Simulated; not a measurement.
**AlH4+ (triplet): the correlation ladder at distance Al1–H5 = 4.588 Å, cc-pVDZ**

How much of the correlation energy of AlH4+ (triplet) does each wave-function method recover here?

Program: an electronic-structure code, Gaussian basis. Level of theory: cc-pVDZ, core rule «outside noble gas», up to 5 orbitals frozen. These are calculated values, not measurements.

Plan: UHF; CCSD(T) on ROHF; CCSD(T) on UHF; BCCD(T) on ROHF; CISD; CCSDT(Q) on ROHF; CCSDT(Q) on UHF; CASSCF and MRCISD+Q, 4 electrons in 4 orbitals; CASSCF and NEVPT2, 4 electrons in 4 orbitals; Full CI.

21 further runs of the same task are left out: 12 for a known fault of the program, 8 that didn't finish, 1 set aside as unsound or not needed.

### 1 What is computed

The geometry derives from a PBE0/def2-TZVP stationary point (not a proven minimum). One bond is set to the value named and the two fragments are kept rigid.

5 atoms, charge 1, spin multiplicity 3.

Atoms are counted from 1 here; the program's logs count them from 0.

Bond lengths: Al1–H2 1.663 Å, Al1–H3 1.663 Å, Al1–H4 1.663 Å. Angles: H2–Al1–H3 135.7°, H2–Al1–H4 64.5°, H3–Al1–H4 135.7°.

Coordinates:

```xyz
5
AlH4
Al   -0.0362    0.0804    0.0356
H     0.5850    1.4908    0.6615
H    -0.6612   -1.3270    0.6645
H    -0.6661    1.4839   -0.5971
H     1.7116   -3.7991   -1.6805
```

In the tables R marks a restricted open-shell determinant and U an unrestricted one; 'pair' is the active space of 4 electrons in 4 orbitals; energies count from the table's Hartree-Fock row.

### 2 UHF

File in.yaml:

```yaml
crystal:
  periodic: [false, false, false]
  atoms:
    - {symbol: Al, position_ang: [-0.036209, 0.080371, 0.035551]}
    - {symbol: H, position_ang: [0.584972, 1.490800, 0.661467]}
    - {symbol: H, position_ang: [-0.661162, -1.327045, 0.664485]}
    - {symbol: H, position_ang: [-0.666103, 1.483892, -0.597148]}
    - {symbol: H, position_ang: [1.711564, -3.799106, -1.680459]}
basis:
  gaussian: {orbitals: cc-pVDZ}
total_charge: 1
magnetization: {spin_polarized: true, initial_magnetization: 2}
hamiltonian: {xc: hf}
output: {orbitals: {seedname: orbitals}}
```

The run is started by

```console
dft run in.yaml --threads 1 --pin off --events-out ev --progress --plain --max-ram 2393MiB
```

What it wrote:

```text
Functional definition: HF
  name "HF"
  cite "Fock, Z. Phys. 61, 126 (1930) doi:10.1007/BF01340294"
  parent pbe
  exchange = exact_x
  correlation = 0
352 factors; integrals over basis functions are off by at most 1.2e-3 eV
mean field evaluation 1: about -6632.3230 eV, gradient 7.1e0 eV
mean field evaluation 2: about -6632.3243 eV, gradient 7.1e0 eV
mean field evaluation 4: about -6633.0361 eV, gradient 6.5e-1 eV
mean field evaluation 8: about -6633.0520 eV, gradient 4.4e-3 eV
mean field -6633.05197089 eV, -243.7601638860 hartree, gradient 1.2e-5 eV, S^2 2.039566; 0 other end points of the search recorded, 0 dependent functions left out
reference -6633.05197089 eV, -243.7601638860 hartree; 9, 7 occupied and 29, 31 virtual orbitals, 352 factors
Total energy: -6633.05197089 eV, -243.7601638860 hartree
```

It took 0.18 s on 1 thread of Arm Neoverse V1, shared host.

From the report: ⟨S²⟩ of the determinant 2.040 (pure triplet: 2.00).

### 3 CCSD(T) on ROHF

Edit in.yaml of step 2 so:

```diff
@@ -11,4 +11,3 @@
 total_charge: 1
-magnetization: {spin_polarized: true, initial_magnetization: 2}
-hamiltonian: {xc: hf}
-output: {orbitals: {seedname: orbitals}}
+magnetization: {spin_polarized: false, initial_magnetization: 2}
+correlation: {method: ccsd_t, electrons: outside_noble_gas}
```

Launched as before.

What it wrote:

```text
Functional definition: HF
  name "HF"
  cite "Fock, Z. Phys. 61, 126 (1930) doi:10.1007/BF01340294"
  parent pbe
  exchange = exact_x
  correlation = 0
352 factors; integrals over basis functions are off by at most 1.2e-3 eV
mean field evaluation 1: about -6632.1215 eV, gradient 8.4e0 eV
mean field evaluation 2: about -6632.1227 eV, gradient 8.4e0 eV
mean field evaluation 4: about -6632.5317 eV, gradient 3.0e0 eV
mean field evaluation 8: about -6632.8368 eV, gradient 5.8e-4 eV
mean field evaluation 16: about -6632.8358 eV, gradient 2.9e-1 eV
mean field evaluation 32: about -6629.3343 eV, gradient 1.1e0 eV
mean field -6632.83675453 eV, -243.7522548306 hartree, gradient 9.1e-7 eV, S^2 2.000000; 3 other end points of the search recorded, 0 dependent functions left out
determinant -6632.83675453 eV, -243.7522548306 hartree, with singles and doubles -6635.26797543 eV, -243.8416005509 hartree
determinant -6629.39141568 eV, -243.6256409632 hartree, with singles and doubles -6632.04435299 eV, -243.7231346112 hartree
5 core orbitals not correlated: weight in the atoms' cores, before any rotation towards them, 1.000 or more for the frozen orbitals, at most 0.000 for the correlated occupied ones
reference -6632.83675453 eV, -243.7522548306 hartree; 4, 2 occupied and 29, 31 virtual orbitals, 352 factors
second order -1.68010317 eV of doubles, -0.10985811 eV of singles
cycle   1  -2.38785858 eV  change   -8.9e-2 eV  update   1.9e-2
cycle   2  -2.39258455 eV  change   -4.7e-3 eV  update   5.5e-3
cycle   3  -2.39662760 eV  change   -4.0e-3 eV  update   2.0e-3
cycle   4  -2.39769248 eV  change   -1.1e-3 eV  update   6.0e-4
cycle   5  -2.39798545 eV  change   -2.9e-4 eV  update   2.8e-4
cycle   6  -2.39807533 eV  change   -9.0e-5 eV  update   1.3e-4
cycle   7  -2.39809016 eV  change   -1.5e-5 eV  update   5.4e-5
cycle   8  -2.39808033 eV  change    9.8e-6 eV  update   2.3e-5
cycle   9  -2.39807848 eV  change    1.9e-6 eV  update   8.4e-6
cycle  10  -2.39807970 eV  change   -1.2e-6 eV  update   3.3e-6
perturbative correction -0.03772337 eV, -0.0013863081 hartree
Total energy: -6635.27255760 eV, -243.8417689425 hartree
```

Run time: 0.69 s. Hardware: 1 thread of Arm Neoverse V1, shared host.

From the report: correlation -2.4358 eV; T1 0.026; largest double amplitude 0.06.

### 4 CCSD(T) on UHF

Edit in.yaml of step 3 so:

```diff
@@ -11,3 +11,3 @@
 total_charge: 1
-magnetization: {spin_polarized: false, initial_magnetization: 2}
+magnetization: {spin_polarized: true, initial_magnetization: 2}
 correlation: {method: ccsd_t, electrons: outside_noble_gas}
```

Launched as before.

What it wrote:

```text
Functional definition: HF
  name "HF"
  cite "Fock, Z. Phys. 61, 126 (1930) doi:10.1007/BF01340294"
  parent pbe
  exchange = exact_x
  correlation = 0
352 factors; integrals over basis functions are off by at most 1.2e-3 eV
mean field evaluation 1: about -6632.3230 eV, gradient 7.1e0 eV
mean field evaluation 2: about -6632.3243 eV, gradient 7.1e0 eV
mean field evaluation 4: about -6633.0361 eV, gradient 6.5e-1 eV
mean field evaluation 8: about -6633.0520 eV, gradient 4.4e-3 eV
mean field evaluation 16: about -6633.0492 eV, gradient 1.6e-1 eV
mean field evaluation 32: about -6629.6179 eV, gradient 2.4e-2 eV
mean field -6633.05197089 eV, -243.7601638860 hartree, gradient 3.2e-6 eV, S^2 2.039566; 1 other end points of the search recorded, 0 dependent functions left out
determinant -6633.05197089 eV, -243.7601638860 hartree, with singles and doubles -6635.26182721 eV, -243.8413746079 hartree
determinant -6629.61859870 eV, -243.6339897852 hartree, with singles and doubles -6632.08260375 eV, -243.7245403006 hartree
5 core orbitals not correlated: weight in the atoms' cores, before any rotation towards them, 1.000 or more for the frozen orbitals, at most 0.000 for the correlated occupied ones
reference -6633.05197089 eV, -243.7601638860 hartree; 4, 2 occupied and 29, 31 virtual orbitals, 352 factors
second order -1.56793737 eV of doubles, -0.00000000 eV of singles
cycle   1  -2.17397662 eV  change   -9.4e-2 eV  update   2.0e-2
cycle   2  -2.17857615 eV  change   -4.6e-3 eV  update   6.7e-3
cycle   3  -2.18417328 eV  change   -5.6e-3 eV  update   2.8e-3
cycle   4  -2.18632616 eV  change   -2.2e-3 eV  update   1.0e-3
cycle   5  -2.18726332 eV  change   -9.4e-4 eV  update   5.1e-4
cycle   6  -2.18748745 eV  change   -2.2e-4 eV  update   2.2e-4
cycle   7  -2.18745464 eV  change    3.3e-5 eV  update   7.5e-5
cycle   8  -2.18742101 eV  change    3.4e-5 eV  update   3.1e-5
cycle   9  -2.18741943 eV  change    1.6e-6 eV  update   1.2e-5
cycle  10  -2.18742338 eV  change   -4.0e-6 eV  update   4.8e-6
perturbative correction -0.03336834 eV, -0.0012262640 hartree
Total energy: -6635.27276261 eV, -243.8417764767 hartree
```

Run time: 0.66 s. Hardware: 1 thread of Arm Neoverse V1, shared host.

From the report: ⟨S²⟩ of the determinant 2.040 (pure triplet: 2.00); correlation -2.2208 eV; T1 0.021; largest double amplitude 0.06.

### 5 BCCD(T) on ROHF

Edit in.yaml of step 4 so:

```diff
@@ -11,3 +11,3 @@
 total_charge: 1
-magnetization: {spin_polarized: true, initial_magnetization: 2}
-correlation: {method: ccsd_t, electrons: outside_noble_gas}
+magnetization: {spin_polarized: false, initial_magnetization: 2}
+correlation: {method: bccd_t, electrons: outside_noble_gas}
```

The command is unchanged.

What it wrote:

```text
Functional definition: HF
  name "HF"
  cite "Fock, Z. Phys. 61, 126 (1930) doi:10.1007/BF01340294"
  parent pbe
  exchange = exact_x
  correlation = 0
352 factors; integrals over basis functions are off by at most 1.2e-3 eV
mean field evaluation 1: about -6632.1215 eV, gradient 8.4e0 eV
mean field evaluation 2: about -6632.1227 eV, gradient 8.4e0 eV
mean field evaluation 4: about -6632.5317 eV, gradient 3.0e0 eV
mean field evaluation 8: about -6632.8368 eV, gradient 5.8e-4 eV
mean field evaluation 16: about -6632.8358 eV, gradient 2.9e-1 eV
mean field evaluation 32: about -6629.3343 eV, gradient 1.1e0 eV
mean field -6632.83675453 eV, -243.7522548306 hartree, gradient 9.1e-7 eV, S^2 2.000000; 3 other end points of the search recorded, 0 dependent functions left out
determinant -6632.83675453 eV, -243.7522548306 hartree, with singles and doubles -6635.26797543 eV, -243.8416005509 hartree
determinant -6629.39141568 eV, -243.6256409632 hartree, with singles and doubles -6632.04435299 eV, -243.7231346112 hartree
5 core orbitals not correlated: weight in the atoms' cores, before any rotation towards them, 1.000 or more for the frozen orbitals, at most 0.000 for the correlated occupied ones
reference -6632.83675453 eV, -243.7522548306 hartree; 4, 2 occupied and 29, 31 virtual orbitals, 352 factors
second order -1.68010317 eV of doubles, -0.10985811 eV of singles
cycle   1  -2.39519416 eV  change   -9.6e-2 eV  update   1.9e-2
cycle   2  -2.39716611 eV  change   -2.0e-3 eV  update   5.7e-3
cycle   3  -2.39933837 eV  change   -2.2e-3 eV  update   2.2e-3
cycle   4  -2.39980733 eV  change   -4.7e-4 eV  update   7.4e-4
cycle   5  -2.39981111 eV  change   -3.8e-6 eV  update   3.4e-4
cycle   6  -2.39980192 eV  change    9.2e-6 eV  update   1.3e-4
cycle   7  -2.39979692 eV  change    5.0e-6 eV  update   4.0e-5
cycle   8  -2.39978672 eV  change    1.0e-5 eV  update   1.4e-5
cycle   9  -2.39978641 eV  change    3.1e-7 eV  update   4.9e-6
perturbative correction -0.03630749 eV, -0.0013342756 hartree
Total energy: -6635.27284842 eV, -243.8417796300 hartree
```

Run time: 0.87 s. Hardware: 1 thread of Arm Neoverse V1, shared host.

From the report: correlation -2.4361 eV; largest double amplitude 0.06.

### 6 CISD

Edit in.yaml of step 5 so:

```diff
@@ -12,2 +12,2 @@
 magnetization: {spin_polarized: false, initial_magnetization: 2}
-correlation: {method: bccd_t, electrons: outside_noble_gas}
+correlation: {active_space: {ras: {orbitals: [2, 2, 29], electrons: 6, max_holes: 2, max_particles: 2}, fixed_orbitals: true}}
```

Same command.

What it wrote:

```text
Functional definition: HF
  name "HF"
  cite "Fock, Z. Phys. 61, 126 (1930) doi:10.1007/BF01340294"
  parent pbe
  exchange = exact_x
  correlation = 0
352 factors; integrals over basis functions are off by at most 1.2e-3 eV
mean field evaluation 1: about -6632.1215 eV, gradient 8.4e0 eV
mean field evaluation 2: about -6632.1227 eV, gradient 8.4e0 eV
mean field evaluation 4: about -6632.5317 eV, gradient 3.0e0 eV
mean field evaluation 8: about -6632.8368 eV, gradient 5.8e-4 eV
mean field evaluation 16: about -6630.7712 eV, gradient 9.9e0 eV
mean field -6632.83675453 eV, -243.7522548306 hartree, gradient 9.1e-7 eV, S^2 2.000000; 2 other end points of the search recorded, 0 dependent functions left out
reference -6632.83675453 eV, -243.7522548306 hartree; 9, 7 occupied and 29, 31 virtual orbitals, 352 factors
state -6635.17246624 eV, -243.8380906529 hartree
Total energy: -6635.17246624 eV, -243.8380906529 hartree
```

Run time: 0.63 s. Hardware: 1 thread of Arm Neoverse V1, shared host.

From the report: 17,032 determinants.

### 7 CCSDT(Q) on ROHF

Edit in.yaml of step 6 so:

```diff
@@ -12,2 +12,2 @@
 magnetization: {spin_polarized: false, initial_magnetization: 2}
-correlation: {active_space: {ras: {orbitals: [2, 2, 29], electrons: 6, max_holes: 2, max_particles: 2}, fixed_orbitals: true}}
+correlation: {method: ccsdt_q, electrons: outside_noble_gas}
```

The command is unchanged.

What it wrote:

```text
Functional definition: HF
  name "HF"
  cite "Fock, Z. Phys. 61, 126 (1930) doi:10.1007/BF01340294"
  parent pbe
  exchange = exact_x
  correlation = 0
682 factors; integrals over basis functions are off by at most 2.4e-7 eV
mean field evaluation 1: about -6632.1213 eV, gradient 8.4e0 eV
mean field evaluation 2: about -6632.1227 eV, gradient 8.4e0 eV
mean field evaluation 4: about -6632.5318 eV, gradient 3.0e0 eV
mean field evaluation 8: about -6632.8368 eV, gradient 5.8e-4 eV
mean field evaluation 16: about -6632.8359 eV, gradient 2.9e-1 eV
mean field evaluation 32: about -6629.3345 eV, gradient 1.1e0 eV
mean field -6632.83679036 eV, -243.7522561474 hartree, gradient 9.2e-7 eV, S^2 2.000000; 3 other end points of the search recorded, 0 dependent functions left out
determinant -6632.83679036 eV, -243.7522561474 hartree, with singles and doubles -6635.26802171 eV, -243.8416022517 hartree
determinant -6629.39145666 eV, -243.6256424693 hartree, with singles and doubles -6632.04441249 eV, -243.7231367978 hartree
5 core orbitals not correlated: weight in the atoms' cores, before any rotation towards them, 1.000 or more for the frozen orbitals, at most 0.000 for the correlated occupied ones
reference -6632.83679036 eV, -243.7522561474 hartree; 4, 2 occupied and 29, 31 virtual orbitals, 682 factors
second order -1.68013943 eV of doubles, -0.10985824 eV of singles
cycle   1  -2.19797936 eV  change   -4.0e-1 eV  update   5.8e-2
cycle   2  -2.42530937 eV  change   -2.3e-1 eV  update   2.7e-2
cycle   3  -2.44344615 eV  change   -1.8e-2 eV  update   9.6e-3
cycle   4  -2.45023893 eV  change   -6.8e-3 eV  update   4.3e-3
cycle   5  -2.45052438 eV  change   -2.9e-4 eV  update   2.1e-3
cycle   6  -2.45083740 eV  change   -3.1e-4 eV  update   1.1e-3
cycle   7  -2.45170458 eV  change   -8.7e-4 eV  update   6.0e-4
cycle   8  -2.45167106 eV  change    3.4e-5 eV  update   2.7e-4
cycle   9  -2.45153145 eV  change    1.4e-4 eV  update   1.0e-4
cycle  10  -2.45158328 eV  change   -5.2e-5 eV  update   4.8e-5
cycle  11  -2.45159007 eV  change   -6.8e-6 eV  update   2.3e-5
cycle  12  -2.45158838 eV  change    1.7e-6 eV  update   1.1e-5
cycle  13  -2.45157862 eV  change    9.8e-6 eV  update   4.3e-6
cycle  14  -2.45157806 eV  change    5.7e-7 eV  update   1.6e-6
cycle  15  -2.45157865 eV  change   -6.0e-7 eV  update   6.7e-7
cycle  16  -2.45157901 eV  change   -3.6e-7 eV  update   2.9e-7
perturbative correction -0.00072463 eV, -0.0000266296 hartree
Total energy: -6635.28909400 eV, -243.8423766438 hartree
```

Wall time 6.5 s (1 thread of Arm Neoverse V1, shared host).

From the report: correlation -2.4523 eV; T1 0.026; largest double amplitude 0.06.

(Part 1 of 2 ends here.)
